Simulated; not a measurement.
# Lattice parameter c of 2H WSe2: levels of theory against measurement

Reference value: 12.96 Å (measured, 300 K, not corrected to a static lattice; as tabulated in arXiv:1605.07067).

Question: What do LDA, PBE, PBEsol-D3(BJ), r²SCAN+SOC, HSE06-D3(BJ) give, and how far is each from the reference?

Answer: 
```tsv
level (code)	value (Å)	difference (%)
LDA	12.819	-1.09
PBE	15.107	+16.6
PBEsol-D3(BJ)	12.410	-4.24
r²SCAN+SOC	13.709	+5.78
HSE06-D3(BJ)	12.528	-3.33
```

The reference is not for a static lattice or low temperature, so close values are not ranked against it. Off by more than 1.75 %, or 2.45 % on the side where a correction would as a rule narrow the miss (bounds picked here): PBE (+16.6 %), r²SCAN+SOC (+5.78 %), PBEsol-D3(BJ) (-4.24 %), HSE06-D3(BJ) (-3.33 %).

The measured value isn't corrected to a static lattice, so vibrations enter the comparison. The crystal itself was run without spin with LDA, PBE, PBEsol-D3(BJ); a magnetic state was not tried in these runs. Density-functional levels without +SOC have no spin–orbit coupling. LDA: LDA has no dispersion term either, though it tends to give short spacings of layers, chains or molecules. PBE, r²SCAN+SOC: for a layered or molecular solid the relaxed cell lies over 5 % above the published volume, where the minimum can be shallow. PBE, r²SCAN+SOC: the cell comes from a level without a dispersion term, which matters for the spacing of layers, chains or molecules. Cutoffs and k meshes differ between the levels. The program's density-functional and Hartree–Fock values are scalar-relativistic unless marked +SOC, with PAW data made under PBE.

Differences are worked out from the printed values.

The program is an electronic-structure code.
